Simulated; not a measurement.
# NH (singlet): from Hartree-Fock to the top rungs at distance N1–H2 = 1.038 Å, aug-cc-pVDZ, part 2 of 2

Gaussian basis; aug-cc-pVDZ, core rule «outside noble gas», up to 1 orbitals frozen.

## Step 12: CASSCF and NEVPT2, 6 electrons in 5 orbitals

Input file in.yaml:

```yaml
crystal:
  periodic: [false, false, false]
  atoms:
    - {symbol: N, position_ang: [0.000000, 0.000000, 0.000000]}
    - {symbol: H, position_ang: [0.000000, 0.000000, 1.038535]}
basis:
  gaussian: {orbitals: aug-cc-pVDZ}
correlation: {method: sc_nevpt2, electrons: outside_noble_gas, active_space: {window: {electrons: 6, orbitals: 5}, shells: [{species: H, l: s, shell: 1}, {species: "N", l: s, shell: 2}, {species: "N", l: p, shell: 2}]}}
```

The run is started by

```sh
$ dft run in.yaml --threads 1 --pin off --events-out ev --progress --plain --max-ram 2393MiB
```

Log:

```text
Functional definition: HF
  name "HF"
  cite "Fock, Z. Phys. 61, 126 (1930) doi:10.1007/BF01340294"
  parent pbe
  exchange = exact_x
  correlation = 0
510 factors; integrals over basis functions are off by at most 1.1e-7 eV
mean field evaluation 1: about -1492.7435 eV, gradient 8.3e0 eV
mean field evaluation 2: about -1492.7435 eV, gradient 8.3e0 eV
mean field evaluation 4: about -1492.9699 eV, gradient 4.8e-1 eV
mean field evaluation 8: about -1492.9710 eV, gradient 7.0e-5 eV
mean field evaluation 16: about -1492.9710 eV, gradient 9.8e-5 eV
mean field -1492.97097148 eV, -54.8656712297 hartree, gradient 5.1e-7 eV, S^2 0.000000; 2 other end points of the search recorded, 0 dependent functions left out; unrestricted orbitals would lower it
reference -1492.97097148 eV, -54.8656712297 hartree; 4, 4 occupied and 28, 28 virtual orbitals, 510 factors
state -1494.40428476 eV, -54.9183445214 hartree
state -1494.40428476 eV, -54.9183445214 hartree; corrected -1497.09661206 eV, -55.0172857247 hartree
Total energy: -1497.09661206 eV, -55.0172857247 hartree
Checks for a lower state left out: starts, orbital_swaps
```

Run time: 0.27 s. Hardware: 1 thread of Arm Neoverse V1, shared host.

From the report: 24 determinants; active occupations 2.00, 1.98, 1.00, 1.00, 0.02.

## Step 13: Full CI

Input file in.yaml:

```yaml
crystal:
  periodic: [false, false, false]
  atoms:
    - {symbol: N, position_ang: [0.000000, 0.000000, 0.000000]}
    - {symbol: H, position_ang: [0.000000, 0.000000, 1.038535]}
basis:
  gaussian: {orbitals: aug-cc-pVDZ}
correlation: {method: fci, electrons: outside_noble_gas}
```

Launched as before.

Log, shortened:

```text
Functional definition: HF
  name "HF"
  cite "Fock, Z. Phys. 61, 126 (1930) doi:10.1007/BF01340294"
  parent pbe
[...]
510 factors; integrals over basis functions are off by at most 1.1e-7 eV
[...]
mean field -1492.97097148 eV, -54.8656712297 hartree, gradient 5.1e-7 eV, S^2 0.000000; 2 other end points of the search recorded, 0 dependent functions left out; unrestricted orbitals would lower it
unrestricted determinant -1494.99208637 eV, -54.9399458322 hartree, S^2 1.0105
1 core orbitals not correlated: weight in the atoms' cores, before any rotation towards them, 1.000 or more for the frozen orbitals, at most 0.000 for the correlated occupied ones
reference -1492.97097148 eV, -54.8656712297 hartree; 3, 3 occupied and 28, 28 virtual orbitals, 510 factors
state -1497.76949099 eV, -55.0420135692 hartree
Total energy: -1497.76949099 eV, -55.0420135692 hartree
```

Run time: 27 s. Hardware: 1 thread of Arm Neoverse V1, shared host; peak memory 0.56 GiB.

From the report: 5,037,396 determinants, symmetry A2.

## Step 14: Full CI in the symmetry of the determinant

in.yaml: that of step 13 with these lines changed.

```diff
@@ -6,3 +6,3 @@
 basis:
-  gaussian: {orbitals: aug-cc-pVDZ}
+  gaussian: {orbitals: aug-cc-pVDZ, occupation: {up: {"A1": 3, "B1": 1}, down: {"A1": 3, "B1": 1}}}
 correlation: {method: fci, electrons: outside_noble_gas}
```

Same command.

Log, shortened:

```text
Functional definition: HF
  name "HF"
  cite "Fock, Z. Phys. 61, 126 (1930) doi:10.1007/BF01340294"
  parent pbe
[...]
510 factors; integrals over basis functions are off by at most 1.1e-7 eV
[...]
mean field -1492.97097148 eV, -54.8656712297 hartree, gradient 1.8e-6 eV, S^2 0.000000; 0 other end points of the search recorded, 0 dependent functions left out; unrestricted orbitals would lower it
[...]
unrestricted determinant -1494.99208637 eV, -54.9399458321 hartree, S^2 1.0105
1 core orbitals not correlated: weight in the atoms' cores, before any rotation towards them, 1.000 or more for the frozen orbitals, at most 0.000 for the correlated occupied ones
reference -1492.97097148 eV, -54.8656712297 hartree; 3, 3 occupied and 28, 28 virtual orbitals, 510 factors
state -1497.76949030 eV, -55.0420135440 hartree
Total energy: -1497.76949030 eV, -55.0420135440 hartree
```

Run time: 12 s. Hardware: 1 thread of Arm Neoverse V1, shared host; peak memory 0.43 GiB.

From the report: 5,065,957 determinants, symmetry A1.

## Step 15: How many determinants matter

Natural occupations of the FCI state about the gap (report; correlated orbitals 1 to 10): 1.970, 1.954, 0.988, 0.988, 0.030, 0.011, 0.011, 0.010, 0.010, 0.006. The count of effectively unpaired electrons, Σ n²(2 − n)², is 2.02; a single determinant of this spin has 0.

## Step 16: Misses and costs

The yardstick is full CI for this spin, exact in this basis with these frozen cores. Rows without a time come out of other runs: HF, MP2 and CCSD of CCSD(T), CCSDT of CCSDT(Q), CASSCF and MRCISD of the multireference runs. The times of RCCSD(T) include forces.

Differences are taken before rounding.

| method | energy from the lowest RHF (meV) | from FCI (meV) | time |
| --- | --- | --- | --- |
| RHF | 0.0 | +4798.5 |  |
| RMP2 | -3498.0 | +1300.6 |  |
| CISD | -4125.5 | +673.1 | 0.64 s |
| RCCSD | -4345.2 | +453.3 |  |
| RCCSD(T) | -4546.8 | +251.7 | 0.52 s |
| BCCD(T) | -4545.9 | +252.6 | 0.42 s |
| RCCSDT | -4777.3 | +21.3 |  |
| RCCSDT(Q) | -4806.9 | -8.3 | 1.3 s |
| CASSCF pair | -876.2 | +3922.3 |  |
| NEVPT2 pair | -4217.6 | +580.9 | 0.3 s |
| MRCISD pair | -4614.4 | +184.1 |  |
| MRCISD+Q pair | -4807.8 | -9.3 | 0.67 s |
| CASSCF valence | -1433.3 | +3365.2 |  |
| NEVPT2 valence | -4125.6 | +672.9 | 0.27 s |
| MRCISD valence | -4663.2 | +135.3 |  |
| MRCISD+Q valence | -4805.9 | -7.4 | 0.64 s |
| FCI | -4798.5 | 0 | 27 s |

Among the levels timed on like hardware and quicker than the yardstick, those that no quicker one beats, quickest first: NEVPT2 valence (0.27 s, +672.9 meV); NEVPT2 pair (0.3 s, +580.9 meV); BCCD(T) (0.42 s, +252.6 meV); RCCSD(T) (0.52 s, +251.7 meV); MRCISD+Q valence (0.64 s, -7.4 meV). Runs this short are mostly start-up, so their order is noise.

Left out of the table: UHF, UMP2, UCCSD, UCCSD(T), UCCSDT, UCCSDT(Q) (another determinant or state than the rows shown).

The program flags RCCSDT(Q) as in doubt (see the logs), so those rows may rest on another solution; read them beside their warnings.

## Step 17: Outcome

This closing draws on all 2 parts.

```
                         quantity                                               value
         FCI below the RHF energy                                          -4.7985 eV
                    RMP2 from FCI                                         +1300.6 meV
                   RCCSD from FCI                                          +453.3 meV
                RCCSD(T) from FCI                                          +251.7 meV
               RCCSDT(Q) from FCI                                            -8.3 meV
             NEVPT2 pair from FCI                                          +580.9 meV
           MRCISD+Q pair from FCI                                            -9.3 meV
          NEVPT2 valence from FCI                                          +672.9 meV
levels within 1 kcal/mol (43 meV)  RCCSDT, RCCSDT(Q), MRCISD+Q pair, MRCISD+Q valence
                    T1 diagnostic                                               0.009
   effectively unpaired electrons                                                2.02
```

RCCSD(T) lands +251.7 meV from the yardstick (5.2 % of the correlation energy). RCCSDT(Q), MRCISD+Q pair, MRCISD+Q valence fall below full CI, which methods that aren't variational can do. With 2.0 effectively unpaired electrons against 0 the state is strongly multireference. Of the multireference levels listed MRCISD+Q valence comes nearest in total energy (-7.4 meV), which doesn't show that its space is the better one. These misses are within one basis, not against nature.
